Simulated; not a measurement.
# AlSiH (triplet): correlated methods under varied settings at scale of all distances = 0.874

Aim: run AlSiH (triplet) at one geometry under a spread of methods and options, and see what each costs and gives.

The runs use an electronic-structure code, Gaussian basis; the settings change from run to run.

14 further runs of the same task are left out: 11 that didn't finish, 3 set aside as unsound or not needed.

### 1 What is computed

The geometry derives from a PBE0/def2-TZVP stationary point (not a proven minimum). All distances are scaled together.

3 atoms, charge 0, spin multiplicity 3.

Atoms are counted from 1 here; the program's logs count them from 0.

Bond lengths: Si1–Al2 2.089 Å, Si1–H3 1.397 Å, Al2–H3 1.778 Å. Angles: Al2–Si1–H3 57.3°, Si1–Al2–H3 41.4°, Si1–H3–Al2 81.3°.

### 2 CASCI(6,6)/cc-pVDZ

in.yaml reads:

```yaml
crystal:
  periodic: [false, false, false]
  atoms:
    - {symbol: Si, position_ang: [0.000000, -0.031430, 1.018570]}
    - {symbol: Al, position_ang: [0.000000, -0.010307, -1.070544]}
    - {symbol: H, position_ang: [0.000000, 1.151690, 0.275687]}
basis:
  gaussian: {orbitals: cc-pVDZ}
magnetization: {spin_polarized: false, initial_magnetization: 2}
correlation: {active_space: {window: {electrons: 6, orbitals: 6}, fixed_orbitals: true}}
```

The run is started by

```console
$ dft run in.yaml --threads 1 --pin off --events-out ev --progress --plain --max-ram 2393MiB
```

Standard output:

```text
Functional definition: HF
  name "HF"
  cite "Fock, Z. Phys. 61, 126 (1930) doi:10.1007/BF01340294"
  parent pbe
  exchange = exact_x
  correlation = 0
410 factors; integrals over basis functions are off by at most 1.1e-3 eV
mean field evaluation 1: about -14457.2758 eV, gradient 7.0e0 eV
mean field evaluation 2: about -14457.2817 eV, gradient 7.0e0 eV
mean field evaluation 4: about -14457.6581 eV, gradient 1.4e0 eV
mean field evaluation 8: about -14457.6779 eV, gradient 1.6e-2 eV
mean field evaluation 16: about -14457.6704 eV, gradient 2.9e-1 eV
mean field -14457.67786674 eV, -531.3098618368 hartree, gradient 2.1e-6 eV, S^2 2.000000; 2 other end points of the search recorded, 0 dependent functions left out
reference -14457.67786674 eV, -531.3098618368 hartree; 15, 13 occupied and 26, 28 virtual orbitals, 410 factors
state -14458.14878047 eV, -531.3271675971 hartree
Total energy: -14458.14878047 eV, -531.3271675971 hartree
```

Run time: 0.39 s. Hardware: 1 thread of Arm Neoverse V1, shared host.

From the report: 192 determinants; active occupations 1.99, 1.95, 1.01, 0.99, 0.04, 0.02.

### 3 CCSDT on ROHF/6-31G

in.yaml, as its differences from that of step 2:

```diff
@@ -7,4 +7,5 @@
 basis:
-  gaussian: {orbitals: cc-pVDZ}
+  gaussian: {orbitals: 6-31G}
 magnetization: {spin_polarized: false, initial_magnetization: 2}
-correlation: {active_space: {window: {electrons: 6, orbitals: 6}, fixed_orbitals: true}}
+correlation: {method: ccsdt, electrons: valence}
+scf: {omitted_lower_state_checks: [cluster_reference]}
```

Launched as before.

Standard output, cut to the lines that bear on the results:

```text
Functional definition: HF
  name "HF"
  cite "Fock, Z. Phys. 61, 126 (1930) doi:10.1007/BF01340294"
  parent pbe
[...]
563 factors; integrals over basis functions are off by at most 1.1e-7 eV
[...]
mean field -14455.45805524 eV, -531.2282852688 hartree, gradient 1.1e-6 eV, S^2 2.000000; 2 other end points of the search recorded, 0 dependent functions left out
10 core orbitals not correlated: weight in the atoms' cores, before any rotation towards them, 1.000 or more for the frozen orbitals, at most 0.000 for the correlated occupied ones
reference -14455.45805524 eV, -531.2282852688 hartree; 5, 3 occupied and 13, 15 virtual orbitals, 563 factors
second order -1.94900458 eV of doubles, -0.07785464 eV of singles
cycle   1  -2.40214877 eV  change   -3.7e-1 eV  update   8.2e-2
[...]
cycle  16  -2.71716829 eV  change    1.1e-7 eV  update   3.9e-7
Total energy: -14458.17522353 eV, -531.3281393615 hartree
Checks for a lower state left out: cluster_reference
```

Wall time 1.3 s (1 thread of Arm Neoverse V1, shared host).

From the report: correlation -2.7172 eV; T1 0.028; largest double amplitude 0.12.

### 4 MP2 on ROHF/STO-3G

in.yaml, as its differences from that of step 3:

```diff
@@ -7,5 +7,5 @@
 basis:
-  gaussian: {orbitals: 6-31G}
+  gaussian: {orbitals: STO-3G}
 magnetization: {spin_polarized: false, initial_magnetization: 2}
-correlation: {method: ccsdt, electrons: valence}
-scf: {omitted_lower_state_checks: [cluster_reference]}
+correlation: {method: mp2, electrons: outside_noble_gas}
+accuracy: high
```

Same command.

Standard output:

```text
Functional definition: HF
  name "HF"
  cite "Fock, Z. Phys. 61, 126 (1930) doi:10.1007/BF01340294"
  parent pbe
  exchange = exact_x
  correlation = 0
325 factors; integrals over basis functions are off by at most 7.1e-9 eV
mean field evaluation 1: about -14285.7000 eV, gradient 8.3e0 eV
mean field evaluation 2: about -14285.7165 eV, gradient 8.3e0 eV
mean field evaluation 4: about -14286.2142 eV, gradient 8.2e-1 eV
mean field evaluation 8: about -14286.2353 eV, gradient 7.2e-3 eV
mean field -14286.23528706 eV, -525.0094632412 hartree, gradient 3.0e-8 eV, S^2 2.000000; 0 other end points of the search recorded, 0 dependent functions left out
mean field evaluation 16: about -14286.2724 eV, gradient 2.9e0 eV
mean field evaluation 32: about -14281.5196 eV, gradient 1.5e0 eV
10 core orbitals not correlated: weight in the atoms' cores, before any rotation towards them, 0.999 or more for the frozen orbitals, at most 0.000 for the correlated occupied ones
reference -14286.23528706 eV, -525.0094632412 hartree; 5, 3 occupied and 4, 6 virtual orbitals, 325 factors
second order -1.37149536 eV of doubles, -0.08439786 eV of singles
Total energy: -14287.69118027 eV, -525.0629663300 hartree
```

Run time: 0.18 s. Hardware: 1 thread of Arm Neoverse V1, shared host.

### 5 BCCD(T) on ROHF/cc-pVDZ

in.yaml, as its differences from that of step 4:

```diff
@@ -7,5 +7,4 @@
 basis:
-  gaussian: {orbitals: STO-3G}
+  gaussian: {orbitals: cc-pVDZ}
 magnetization: {spin_polarized: false, initial_magnetization: 2}
-correlation: {method: mp2, electrons: outside_noble_gas}
-accuracy: high
+correlation: {method: bccd_t, electrons: valence}
```

The command is unchanged.

Standard output, cut to the lines that bear on the results:

```text
Functional definition: HF
  name "HF"
  cite "Fock, Z. Phys. 61, 126 (1930) doi:10.1007/BF01340294"
  parent pbe
[...]
410 factors; integrals over basis functions are off by at most 1.1e-3 eV
[...]
mean field -14457.67786674 eV, -531.3098618368 hartree, gradient 2.1e-6 eV, S^2 2.000000; 6 other end points of the search recorded, 0 dependent functions left out
[...]
determinant -14457.67786674 eV, -531.3098618368 hartree, with singles and doubles -14462.04893562 eV, -531.4704956551 hartree
determinant -14455.64577925 eV, -531.2351839990 hartree, with singles and doubles -14459.83992333 eV, -531.3893159510 hartree
determinant -14454.70731614 eV, -531.2006961158 hartree, with singles and doubles -14459.30554336 eV, -531.3696778490 hartree
determinant -14454.45351642 eV, -531.1913691480 hartree, with singles and doubles -14459.13786771 eV, -531.3635158827 hartree
determinant -14454.43454069 eV, -531.1906718026 hartree, with singles and doubles -14458.45924802 eV, -531.3385770692 hartree
10 core orbitals not correlated: weight in the atoms' cores, before any rotation towards them, 1.000 or more for the frozen orbitals, at most 0.000 for the correlated occupied ones
reference -14457.67786674 eV, -531.3098618368 hartree; 5, 3 occupied and 26, 28 virtual orbitals, 410 factors
second order -3.49538010 eV of doubles, -0.09369320 eV of singles
cycle   1  -4.37257930 eV  change   -1.5e-3 eV  update   6.9e-3
[...]
cycle  10  -4.37009054 eV  change   -1.7e-6 eV  update   5.3e-6
perturbative correction -0.18619440 eV, -0.0068425179 hartree
Total energy: -14462.23415168 eV, -531.4773022198 hartree
```

Wall time 2 s (1 thread of Arm Neoverse V1, shared host).

From the report: correlation -4.5563 eV; largest double amplitude 0.09.

### 6 CASSCF(8,6)/cc-pVDZ

in.yaml, as its differences from that of step 5:

```diff
@@ -7,4 +7,4 @@
 basis:
-  gaussian: {orbitals: cc-pVDZ}
+  gaussian: {orbitals: cc-pVDZ, point_charges: [{charge: -0.50, position_ang: [2.630, 0.902, -0.596]}]}
 magnetization: {spin_polarized: false, initial_magnetization: 2}
-correlation: {method: bccd_t, electrons: valence}
+correlation: {active_space: {window: {electrons: 8, orbitals: 6}, states: [{multiplicity: 3, weights: [0.5, 1]}]}}
```

The command is unchanged.

Standard output:

```text
Functional definition: HF
  name "HF"
  cite "Fock, Z. Phys. 61, 126 (1930) doi:10.1007/BF01340294"
  parent pbe
  exchange = exact_x
  correlation = 0
783 factors; integrals over basis functions are off by at most 2.1e-7 eV
mean field evaluation 1: about -14457.5763 eV, gradient 7.6e0 eV
mean field evaluation 2: about -14457.5819 eV, gradient 7.6e0 eV
mean field evaluation 4: about -14458.0290 eV, gradient 1.5e0 eV
mean field evaluation 8: about -14458.0513 eV, gradient 1.5e-2 eV
mean field evaluation 16: about -14458.0442 eV, gradient 2.9e-1 eV
mean field -14458.05127514 eV, -531.3235843421 hartree, gradient 2.2e-6 eV, S^2 2.000000; 2 other end points of the search recorded, 0 dependent functions left out
reference -14458.05127514 eV, -531.3235843421 hartree; 15, 13 occupied and 26, 28 virtual orbitals, 783 factors
state -14458.41203147 eV, -531.3368418930 hartree
state -14456.49218258 eV, -531.2662887475 hartree
Total energy: -14457.13213221 eV, -531.2898064627 hartree
```

It took 1.3 s on 1 thread of Arm Neoverse V1, shared host.

From the report: 225 determinants; active occupations (of the averaged states) 2.00, 1.99, 1.45, 1.42, 0.88, 0.26.

### 7 HF/6-31G*

in.yaml reads:

```yaml
crystal:
  periodic: [false, false, false]
  atoms:
    - {symbol: Si, position_ang: [0.000000, -0.031430, 1.018570]}
    - {symbol: Al, position_ang: [0.000000, -0.010307, -1.070544]}
    - {symbol: H, position_ang: [0.000000, 1.151690, 0.275687]}
basis:
  gaussian: {orbitals: "6-31G*"}
magnetization: {spin_polarized: true, initial_magnetization: 2}
hamiltonian: {xc: hf}
output: {forces: true, orbitals: {seedname: orbitals}}
```

Same command.

Standard output, cut to the lines that bear on the results:

```text
Functional definition: HF
  name "HF"
  cite "Fock, Z. Phys. 61, 126 (1930) doi:10.1007/BF01340294"
  parent pbe
[...]
362 factors; integrals over basis functions are off by at most 1.2e-3 eV
[...]
mean field -14456.99765611 eV, -531.2848645569 hartree, gradient 2.1e-5 eV, S^2 2.069071; 0 other end points of the search recorded, 0 dependent functions left out
[...]
reference -14456.99765611 eV, -531.2848645569 hartree; 15, 13 occupied and 25, 27 virtual orbitals, 362 factors
Total energy: -14456.99765611 eV, -531.2848645569 hartree
Atom 0 at     0.000000    -0.031430     1.018570 Å, force     0.000000    -2.856632     6.273384 eV/Å
Atom 1 at     0.000000    -0.010307    -1.070544 Å, force    -0.000000    -0.381022    -5.002566 eV/Å
Atom 2 at     0.000000     1.151690     0.275687 Å, force    -0.000000     3.237654    -1.270819 eV/Å
Dipole moment:    -0.000000     0.107495    -0.236581 e Å
```

Run time: 0.54 s. Hardware: 1 thread of Arm Neoverse V1, shared host.

From the report: ⟨S²⟩ of the determinant 2.069 (pure triplet: 2.00).

### 8 CISD/6-31G*

in.yaml reads:

```yaml
crystal:
  periodic: [false, false, false]
  atoms:
    - {symbol: Si, position_ang: [0.000000, -0.031430, 1.018570]}
    - {symbol: Al, position_ang: [0.000000, -0.010307, -1.070544]}
    - {symbol: H, position_ang: [0.000000, 1.151690, 0.275687]}
basis:
  gaussian: {orbitals: "6-31G*"}
magnetization: {spin_polarized: false, initial_magnetization: 2}
correlation: {active_space: {ras: {orbitals: [3, 2, 25], electrons: 8, max_holes: 2, max_particles: 2}, fixed_orbitals: true}}
output: {forces: true}
```

Same command.

Standard output, cut to the lines that bear on the results:

```text
Functional definition: HF
  name "HF"
  cite "Fock, Z. Phys. 61, 126 (1930) doi:10.1007/BF01340294"
  parent pbe
[...]
362 factors; integrals over basis functions are off by at most 1.2e-3 eV
[...]
mean field -14456.78465970 eV, -531.2770370833 hartree, gradient 2.8e-6 eV, S^2 2.000000; 2 other end points of the search recorded, 0 dependent functions left out
reference -14456.78465970 eV, -531.2770370833 hartree; 15, 13 occupied and 25, 27 virtual orbitals, 362 factors
state -14460.54716439 eV, -531.4153065803 hartree
[...]
Total energy: -14460.54716439 eV, -531.4153065803 hartree
Atom 0 at     0.000000    -0.031430     1.018570 Å, force     0.000000    -3.011080     6.071823 eV/Å
Atom 1 at     0.000000    -0.010307    -1.070544 Å, force    -0.000000    -0.416395    -4.739581 eV/Å
Atom 2 at     0.000000     1.151690     0.275687 Å, force     0.000000     3.427475    -1.332242 eV/Å
Dipole moment:    -0.000000     0.078995    -0.162824 e Å
```

Wall time 1.5 s (1 thread of Arm Neoverse V1, shared host).

From the report: 27,088 determinants.

### 9 BCCD on UHF/def2-SVP

in.yaml reads:

```yaml
crystal:
  periodic: [false, false, false]
  atoms:
    - {symbol: Si, position_ang: [0.000000, -0.031430, 1.018570]}
    - {symbol: Al, position_ang: [0.000000, -0.010307, -1.070544]}
    - {symbol: H, position_ang: [0.000000, 1.151690, 0.275687]}
basis:
  gaussian: {orbitals: def2-SVP}
magnetization: {spin_polarized: true, initial_magnetization: 2}
hamiltonian: {pseudopotentials: {relativity: scalar}}
correlation: {method: bccd, electrons: outside_noble_gas}
scf: {lower_state_search: full}
output: {forces: true}
```

The command is unchanged.

Standard output, cut to the lines that bear on the results:

```text
Functional definition: HF
  name "HF"
  cite "Fock, Z. Phys. 61, 126 (1930) doi:10.1007/BF01340294"
  parent pbe
[...]
377 factors; integrals over basis functions are off by at most 1.2e-3 eV
[...]
mean field -14478.81881059 eV, -532.0867771932 hartree, gradient 9.4e-6 eV, S^2 2.072687; 9 other end points of the search recorded, 0 dependent functions left out
10 core orbitals not correlated: weight in the atoms' cores, before any rotation towards them, 1.000 or more for the frozen orbitals, at most 0.000 for the correlated occupied ones
reference -14478.81881059 eV, -532.0867771932 hartree; 5, 3 occupied and 26, 28 virtual orbitals, 377 factors
second order -3.26875037 eV of doubles, -0.00000000 eV of singles
cycle   1  -3.86084869 eV  change   -5.9e-1 eV  update   8.2e-2
[...]
cycle  17  -4.13137456 eV  change    5.7e-8 eV  update   3.6e-7
[...]
Total energy: -14482.95018515 eV, -532.2386024080 hartree
Relativity: scalar
Atom 0 at     0.000000    -0.031430     1.018570 Å, force    -0.000000    -2.916823     6.120074 eV/Å
Atom 1 at     0.000000    -0.010307    -1.070544 Å, force    -0.000000    -0.336630    -4.756555 eV/Å
Atom 2 at     0.000000     1.151690     0.275687 Å, force     0.000000     3.253454    -1.363518 eV/Å
Dipole moment:     0.000000     0.068214    -0.160006 e Å
```

It took 2.9 s on 1 thread of Arm Neoverse V1, shared host.

From the report: ⟨S²⟩ of the determinant 2.073 (pure triplet: 2.00); correlation -4.1314 eV; largest double amplitude 0.09.

### 10 HF/cc-pVDZ

in.yaml reads:

```yaml
crystal:
  periodic: [false, false, false]
  atoms:
    - {symbol: Si, position_ang: [0.000000, -0.031430, 1.018570]}
    - {symbol: Al, position_ang: [0.000000, -0.010307, -1.070544]}
    - {symbol: H, position_ang: [0.000000, 1.151690, 0.275687]}
basis:
  gaussian: {orbitals: cc-pVDZ}
magnetization: {spin_polarized: true, initial_magnetization: 2}
hamiltonian: {xc: hf}
scf: {lower_state_search: off}
output: {orbitals: {seedname: orbitals}}
```

The command is unchanged.

Standard output:

```text
Functional definition: HF
  name "HF"
  cite "Fock, Z. Phys. 61, 126 (1930) doi:10.1007/BF01340294"
  parent pbe
  exchange = exact_x
  correlation = 0
these checks for a lower state are left out or cut short: stability, starts, cluster_reference, orbital_swaps, neighbouring_geometries, increment
410 factors; integrals over basis functions are off by at most 1.1e-3 eV
mean field evaluation 1: about -14457.2449 eV, gradient 6.3e0 eV
mean field evaluation 2: about -14457.2511 eV, gradient 6.3e0 eV
mean field evaluation 4: about -14457.8480 eV, gradient 1.1e0 eV
mean field evaluation 8: about -14457.8982 eV, gradient 3.7e-2 eV
mean field -14457.89822821 eV, -531.3179599713 hartree, gradient 2.7e-6 eV, S^2 2.071933; 0 other end points of the search recorded, 0 dependent functions left out
reference -14457.89822821 eV, -531.3179599713 hartree; 15, 13 occupied and 26, 28 virtual orbitals, 410 factors
Total energy: -14457.89822821 eV, -531.3179599713 hartree
Checks for a lower state left out: stability, starts, cluster_reference, orbital_swaps, neighbouring_geometries, increment
```

Wall time 0.27 s (1 thread of Arm Neoverse V1, shared host).

From the report: ⟨S²⟩ of the determinant 2.072 (pure triplet: 2.00).

### 11 All runs side by side

Where basis and cores are those of an earlier UCCSDT(Q)/cc-pVDZ run (-14462.2838 eV), and the state is the same kind, the miss against it is given.

| level | correlated | functions | energy (eV) | from UCCSDT(Q) (meV) | time |
| --- | --- | --- | --- | --- | --- |
| CASCI(6,6)/cc-pVDZ |  | 41 | -14458.1488 | 4135.1 | 0.39 s |
| CCSDT on ROHF/6-31G | valence | 28 | -14458.1752 |  | 1.3 s |
| MP2 on ROHF/STO-3G | outside noble gas | 19 | -14287.6912 |  | 0.18 s |
| BCCD(T) on ROHF/cc-pVDZ | valence | 41 | -14462.2342 | 49.7 | 2 s |
| CASSCF(8,6)/cc-pVDZ (mean of several states, beside a point charge) |  | 41 | -14457.1321 |  | 1.3 s |
| HF/6-31G* |  | 40 | -14456.9977 |  | 0.54 s |
| CISD/6-31G* | outside noble gas | 40 | -14460.5472 |  | 1.5 s |
| BCCD on UHF/def2-SVP (relativity set) | outside noble gas | 41 | -14482.9502 |  | 2.9 s |
| HF/cc-pVDZ |  | 41 | -14457.8982 | 4385.6 | 0.27 s |

### 12 Summary of results

```
quantity                                         value
    runs                                             9
quickest                    MP2 on ROHF/STO-3G, 0.18 s
 slowest  BCCD on UHF/def2-SVP (relativity set), 2.9 s
```

Total energies in different bases, with other cores or another treatment of relativity can't be set against each other. BCCD on UHF/def2-SVP (relativity set) took 16 times as long as MP2 on ROHF/STO-3G; the jobs differ in more than the method. Hartree-Fock, CASSCF and CASCI lack dynamic correlation by design.
